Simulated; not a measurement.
**AlSiH (triplet): trial inputs and their diagnosis at distance Al2–H3 = 1.949 Å**

2 inputs are run for AlSiH (triplet) as typed; the log has to tell whether the result can be used and what must change.

Program: an electronic-structure code, Gaussian basis. Level of theory: the settings change from run to run. These are calculated values, not measurements.

## Step 1: The system

The geometry derives from a PBE0/def2-TZVP stationary point (not a proven minimum). One bond is set to the value named and the two fragments are kept rigid.

3 atoms, charge 0, spin multiplicity 3.

Atoms are counted from 1 here; the program's logs count them from 0.

Bond lengths: Si1–Al2 2.333 Å, Al2–H3 1.949 Å. Angles: Si1–Al2–H3 180.0°.

## Step 2: Try 1

Contents of in.yaml:

```yaml
crystal:
  periodic: [false, false, false]
  atoms:
    - {symbol: Si, position_ang: [0.000000, 0.000000, 1.167051]}
    - {symbol: Al, position_ang: [0.000000, 0.000000, -0.067820]}
    - {symbol: H, position_ang: [0.000000, 0.000000, -1.099231]}
basis:
  gaussian: {orbitals: 6-31G}
magnetization: {spin_polarized: false, initial_magnetization: 2}
correlation: {method: bccd, electrons: valence, diis_vectors: 2}
```

Command:

```console
$ dft run in.yaml --threads 1 --pin off --events-out ev --progress --plain --max-ram 2393MiB
```

Output:

```text
Functional definition: HF
  name "HF"
  cite "Fock, Z. Phys. 61, 126 (1930) doi:10.1007/BF01340294"
  parent pbe
  exchange = exact_x
  correlation = 0
315 factors; integrals over basis functions are off by at most 9.9e-5 eV
mean field evaluation 1: about -14423.1109 eV, gradient 7.7e0 eV
mean field evaluation 2: about -14423.1353 eV, gradient 7.7e0 eV
mean field evaluation 4: about -14423.7722 eV, gradient 8.1e-1 eV
mean field evaluation 8: about -14423.7854 eV, gradient 1.7e-3 eV
mean field evaluation 16: about -14423.7355 eV, gradient 2.4e0 eV
mean field evaluation 32: about -14423.7854 eV, gradient 4.3e-4 eV
mean field evaluation 64: about -14420.3351 eV, gradient 1.8e0 eV
mean field -14423.78537969 eV, -530.0643359108 hartree, gradient 4.5e-6 eV, S^2 2.000000; 3 other end points of the search recorded, 0 dependent functions left out
determinant -14423.78537969 eV, -530.0643359108 hartree, with singles and doubles -14425.62323440 eV, -530.1318758255 hartree
determinant -14420.35910823 eV, -529.9384227570 hartree, with singles and doubles -14422.21358501 eV, -530.0065735216 hartree
10 core orbitals not correlated: weight in the atoms' cores, before any rotation towards them, 1.000 or more for the frozen orbitals, at most 0.000 for the correlated occupied ones
reference -14423.78537969 eV, -530.0643359108 hartree; 5, 3 occupied and 13, 15 virtual orbitals, 315 factors
second order -1.35021770 eV of doubles, -0.01585249 eV of singles
cycle   1  -1.83653964 eV  change    1.3e-3 eV  update   3.3e-3
cycle   2  -1.83530962 eV  change    1.2e-3 eV  update   1.1e-3
cycle   3  -1.83506254 eV  change    2.5e-4 eV  update   5.0e-4
cycle   4  -1.83518478 eV  change   -1.2e-4 eV  update   1.5e-4
cycle   5  -1.83521577 eV  change   -3.1e-5 eV  update   5.2e-5
cycle   6  -1.83522184 eV  change   -6.1e-6 eV  update   1.8e-5
cycle   7  -1.83522323 eV  change   -1.4e-6 eV  update   8.2e-6
Total energy: -14425.62060292 eV, -530.1317791205 hartree
```

It took 0.69 s on 1 thread of Arm Neoverse V1, shared host.

**Diagnosis.** The run converged, which proves nothing about the input. The coordinates are scaled by the bohr-ångström factor. The shortest distance is 1.03 Å, against 1.95 Å in the geometry of step 1. Its energy belongs to another geometry. Fix: restore the coordinates in ångström.

## Step 3: Try 2

Contents of in.yaml:

```yaml
crystal:
  periodic: [false, false, false]
  atoms:
    - {symbol: Si, position_ang: [0.000000, 0.000000, 2.205311]}
    - {symbol: Al, position_ang: [0.000000, 0.000000, -0.128156]}
    - {symbol: H, position_ang: [0.000000, 0.000000, -2.077156]}
basis:
  gaussian: {orbitals: 6-31G}
magnetization: {spin_polarized: false, initial_magnetization: 2}
hamiltonian: {xc: pbe0}
correlation: {method: fic_mrcisd_q, electrons: outside_noble_gas, active_space: {window: {electrons: 4, orbitals: 4}}}
accuracy: high
scf: {omitted_lower_state_checks: [cluster_reference]}
```

Same command.

Output:

```text
Error: invalid value for `correlation.active_space`: it starts from restricted Hartree–Fock orbitals; set hamiltonian.xc: hf without magnetization.spin_polarized
```

Wall time 0.03 s (1 thread of Arm Neoverse V1, shared host).

What is wrong: The run was refused. An active space is asked on a functional's orbitals. Fix: start from Hartree-Fock.

## Step 4: Summary

```csv
try,level,ended,cause,time
1,BCCD on ROHF/6-31G,converged,the coordinates are scaled by the bohr-ångström factor,0.69 s
2,"MRCISD+Q(4,4)/6-31G",refused,an active space is asked on a functional's orbitals,0.03 s
```

1 converged, 1 refused. The input that converges on a wrong geometry or spin is the dangerous one: no error points at it, so geometry and ⟨S²⟩ have to be checked.
